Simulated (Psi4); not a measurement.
**C5H6 (cyclopentadiene) at BHLYP/6-31G(d) (spherical functions)**

Aim: the energy change on altering one bond length of C5H6 (cyclopentadiene) at BHLYP/6-31G* (spherical functions), from 2 runs. 

Program for the calculation: Psi4 1.11.

**Measured values to compare with.**

From NIST CCCBDB, for the gas: dipole moment 0.42 D.

The results are compared with them further down.

## (1) Starting point

C5H6 has 11 atoms, charge 0, and is taken as a singlet. As SMILES, `C1=CCC=C1`. The shape is that of a PBE0-D4/def2-TZVP optimisation.

Bond lengths: C1–C2 1.342 Å, C2–C3 1.493 Å, C3–C4 1.493 Å, C1–C5 1.460 Å, C4–C5 1.342 Å, C1–H6 1.082 Å, C2–H7 1.081 Å, C3–H8 1.098 Å, C3–H9 1.098 Å, C4–H10 1.081 Å, C5–H11 1.082 Å. Some angles: C1–C2–C3 109.1°, C2–C1–C5 109.2°, C2–C3–C4 103.4°, C3–C4–C5 109.1°, C1–C5–C4 109.2°, C1–C2–H7 126.8°, C3–C2–H7 124.1°, C2–C1–H6 126.1°, C5–C1–H6 124.7°, C2–C3–H8 112.0°.

## (2) Energy and gradient at BHLYP/6-31G(d) (spherical functions)

Input file calc.dat:

```
memory 1600 mb

molecule {
  0 1
  C     -2.25047484     0.82316470    -0.47847865
  C     -1.37572062     0.02910178     1.76576009
  C      1.31524938    -0.76496114     1.47738788
  C      1.84418373    -0.30613563    -1.25477815
  C     -0.24453056     0.61491688    -2.35988998
  H     -4.13755535     1.51310371    -0.86152614
  H     -2.40996773    -0.04459754     3.52641792
  H      1.59776344    -2.75314199     1.99933024
  H      2.58155486     0.32711159     2.70608781
  H      3.64263608    -0.67501017    -2.15164217
  H     -0.43955030     1.12911136    -4.33011844
  units bohr
  symmetry c1
  no_reorient
  no_com
}

set {
  puream true
  e_convergence 1e-09
  d_convergence 1e-08
  scf_type pk
  dft_radial_points 99
  dft_spherical_points 590
}

e, wfn = gradient("bhhlyp/6-31G*", return_wfn=True)
print_variables()
```

Started as:

```bash
$ psi4 calc.dat calc.out -n 1
```

calc.out:

```text
[...]
  Running in c1 symmetry.
[...]
  Nuclear repulsion =  157.413912428187160
[...]
  Multiplicity = 1
[...]
  Nalpha       = 18
  Nbeta        = 18
[...]
    Number of basis functions: 82
[...]
   @RKS iter   1:  -193.77885152588223   -2.65441e-01   6.97569e-03 DIIS/ADIIS
[...]
   @RKS iter  10:  -193.97202616027764   -2.12594e-11   7.76788e-09 DIIS
[...]
    Orbital Energies [Eh]
    ---------------------
    Doubly Occupied:
       1A    -10.584165     2A    -10.579144     3A    -10.578749
       4A    -10.577362     5A    -10.577319     6A     -0.971726
       7A     -0.804272     8A     -0.801813     9A     -0.630040
      10A     -0.606699    11A     -0.585986    12A     -0.498657
      13A     -0.460883    14A     -0.433798    15A     -0.417947
      16A     -0.415699    17A     -0.344346    18A     -0.252942
[...]
  @RKS Final Energy:  -193.97202616027764
   => Energetics <=
    Nuclear Repulsion Energy =            157.4139124281871602
    One-Electron Energy =                -571.5633026056320887
    Two-Electron Energy =                 235.4147119821701892
    DFT Exchange-Correlation Energy =     -15.2373479650028614
    Empirical Dispersion Energy =           0.0000000000000000
    VV10 Nonlocal Energy =                  0.0000000000000000
    Total Energy =                       -193.9720261602776361
[...]
 Multipole Moments:
 ------------------------------------------------------------------------------------
     Multipole            Electronic (a.u.)      Nuclear  (a.u.)        Total (a.u.)
 ------------------------------------------------------------------------------------
 L = 1.  Multiply by 2.5417464519 to convert [e a0] to [Debye]
 Dipole X            :          3.5317123           -3.4328765            0.0988358
 Dipole Y            :         -1.9306235            1.8730965           -0.0575270
 Dipole Z            :          4.3232145           -4.2114436            0.1117709
 Magnitude           :                                                    0.1599081
[...]
  -Total Gradient:
     Atom            X                  Y                   Z
    ------   -----------------  -----------------  -----------------
       1        0.004204303098     0.000198935391    -0.006856655631
       2        0.007001938750    -0.002646281888     0.002136276930
       3       -0.005862315081     0.003228227005    -0.006612265346
       4        0.001429255471    -0.002100068527     0.007351505941
       5       -0.006996777007     0.001435694743     0.003738061875
       6       -0.003958724363     0.001363680081    -0.000540419223
       7       -0.002219125963    -0.000111151291     0.003605926586
       8        0.000594653095    -0.003467638409     0.001019554364
       9        0.002287819356     0.001854754657     0.002238375577
      10        0.003677237146    -0.000737955730    -0.001939365216
      11       -0.000158297846     0.000981861736    -0.004141193229
[...]
```

Wall time 24 s (1 thread of Intel Xeon Platinum 8488C (Sapphire Rapids), shared host); peak memory 0.98 GiB.

## (3) The distorted shape: the energy at BHLYP/6-31G(d) (spherical functions)

Input file input.inp:

```
memory 1.6 GB

molecule geom {
  C     -1.175422     0.394790    -0.096830
  C     -0.712522    -0.025410     1.090770
  C      0.711478    -0.445610     0.938170
  C      0.991378    -0.202810    -0.507630
  C     -0.113922     0.284590    -1.092430
  H     -2.174022     0.759890    -0.299530
  H     -1.259822    -0.064410     2.022470
  H      0.860978    -1.497710     1.214370
  H      1.381578     0.132290     1.588370
  H      1.943078    -0.398010    -0.982230
  H     -0.232600     0.597500    -2.291400
  units angstrom
  symmetry c1
  no_reorient
  no_com
}

set globals {
  basis 6-31G*
  puream true
  e_convergence 1e-09
  d_convergence 1e-08
  scf_type pk
  dft_radial_points 99
  dft_spherical_points 590
}

e, wfn = energy('bhhlyp', return_wfn=True)
oeprop(wfn, 'WIBERG_LOWDIN_INDICES', 'LOWDIN_CHARGES', 'MAYER_INDICES')
```

Started as:

```bash
$ psi4 input.inp input.out -n 1
```

input.out:

```text
[...]
  Running in c1 symmetry.
[...]
  Nuclear repulsion =  156.745752892450753
[...]
  Multiplicity = 1
[...]
  Nalpha       = 18
  Nbeta        = 18
[...]
    Number of basis functions: 82
[...]
   @RKS iter   1:  -193.75863914570047   -3.09762e-01   7.05517e-03 ADIIS/DIIS
[...]
   @RKS iter  12:  -193.95753608386164   -3.43903e-12   7.28596e-09 DIIS
[...]
    Orbital Energies [Eh]
    ---------------------
    Doubly Occupied:
       1A    -10.595377     2A    -10.585953     3A    -10.581221
       4A    -10.579197     5A    -10.579080     6A     -0.973047
       7A     -0.805103     8A     -0.798702     9A     -0.629500
      10A     -0.600661    11A     -0.574837    12A     -0.500109
      13A     -0.455600    14A     -0.435268    15A     -0.418082
      16A     -0.406935    17A     -0.345752    18A     -0.254250
[...]
  @RKS Final Energy:  -193.95753608386164
   => Energetics <=
    Nuclear Repulsion Energy =            156.7457528924507528
    One-Electron Energy =                -570.2237017326261821
    Two-Electron Energy =                 234.7294297320410408
    DFT Exchange-Correlation Energy =     -15.2090169757272449
    Empirical Dispersion Energy =           0.0000000000000000
    VV10 Nonlocal Energy =                  0.0000000000000000
    Total Energy =                       -193.9575360838616405
[...]
 Multipole Moments:
 ------------------------------------------------------------------------------------
     Multipole            Electronic (a.u.)      Nuclear  (a.u.)        Total (a.u.)
 ------------------------------------------------------------------------------------
 L = 1.  Multiply by 2.5417464519 to convert [e a0] to [Debye]
 Dipole X            :          2.5102863           -2.4091551            0.1011311
 Dipole Y            :          0.7571256           -0.8260938           -0.0689682
 Dipole Z            :         -5.9725665            6.1309330            0.1583664
 Magnitude           :                                                    0.2001600
[...]
```

Wall time 22 s (1 thread of Intel Xeon Platinum 8488C (Sapphire Rapids), shared host); peak memory 0.98 GiB.

## (4) Summary of results

At BHLYP/6-31G* (spherical functions):

| quantity | value |
| --- | --- |
| first shape: total energy | -193.97203 Eh |
| first shape: dipole moment | 0.41 D |
| first shape: HOMO energy | -6.88 eV |
| first shape: LUMO energy | 1.08 eV |
| first shape: HOMO–LUMO gap | 7.96 eV |
| first shape: largest force on an atom | 0.484 eV/Å |
| distorted shape: total energy | -193.95754 Eh |
| distorted shape: dipole moment | 0.51 D |
| distorted shape: HOMO energy | -6.92 eV |
| distorted shape: LUMO energy | 1.05 eV |
| distorted shape: HOMO–LUMO gap | 7.97 eV |
| energy change with the C5–H11 bond stretched from 1.082 to 1.245 Å | 0.394 eV |

In words: With the C5–H11 bond stretched from 1.082 to 1.245 Å the energy rises by 0.39 eV (9.1 kcal/mol). The first shape isn't relaxed at this level, so the change isn't measured from a minimum. The largest force (first shape) is 0.48 eV/Å: the shape isn't a stationary point for this species at this level. The measured dipole moment is 0.42 D (NIST CCCBDB); the computed value is 0.01 D (3 %) too low.
